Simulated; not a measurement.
# Property card for SrTiO$_{3}$

SrTiO$_{3}$:
```yaml
crystal:
  lattice:
    - [3.89444, 0.00000, 0.00000]
    - [0.00000, 3.89444, 0.00000]
    - [0.00000, 0.00000, 3.89444]
  atoms:
    - { symbol: Sr, position: [0.00000, 0.00000, 0.00000] }
    - { symbol: Ti, position: [0.50000, 0.50000, 0.50000] }
    - { symbol: O, position: [0.00000, 0.50000, 0.50000] }
    - { symbol: O, position: [0.50000, 0.50000, 0.00000] }
    - { symbol: O, position: [0.50000, 0.00000, 0.50000] }
```

Space group Pm-3m (No. 221), cubic perovskite; conventional cell a = 3.894 Å, b = 3.894 Å, c = 3.894 Å, α = 90.00°, β = 90.00°, γ = 90.00°.

Method: HSE06 (plane waves, PAW). The cell and atoms are relaxed at this level. Other levels are named where they apply.

**Cell and energy**

```json
{
 "volume_per_atom": "11.81 Å³",
 "density": "5.16 g/cm³"
}
```

**Electronic structure**

```json
{
 "band_gap": "3.36 eV (indirect)",
 "valence_band_maximum": "at R",
 "conduction_band_minimum": "at Γ",
 "smallest_direct_gap_on_the_standard_path": "3.73 eV",
 "Gap with spin–orbit coupling": "3.33 eV (at the special points and the edges found without it)"
}
```

**Mechanics**

```json
{
 "Bulk modulus (Birch–Murnaghan fit)": "193 GPa",
 "Pressure derivative B′": "4.3"
}
```

**Charges**

```json
{
 "bader_charges": "Sr +1.64, Ti +2.42, O -1.35 e"
}
```

Measured values beside these (the calculation is for a static lattice, so differences also hold thermal and zero-point effects unless the basis says static lattice):

| quantity | measured | HSE06 | basis and source |
|---|---|---|---|
| gap (eV) | 3.59 | 3.36 (3.33 with spin–orbit coupling) | indirect; static lattice; as given in Anna Miglio, Véronique Brousseau-Couture, Emile Godbout et al., npj Computational Materials (2020), arXiv:2011.12765 |
| a (Å) | 3.890 | 3.894 | 0 K or low temperature; 0 K; cubic phase extrapolated to 0 K; as given in D. I. Bilc, R. Orlando, R. Shaltaf et al., Physical Review B (2008), arXiv:0805.0753 |

Symmetry was held in the HSE06 relaxation. The run is not spin-polarised. The hybrid was solved on a coarse mesh, the path and, where they were found, the r²SCAN edge points; its band edges are the extreme levels among these. Spin–orbit coupling is left out wherever it is not named.

Potentials: the later of the program's two PAW sets.
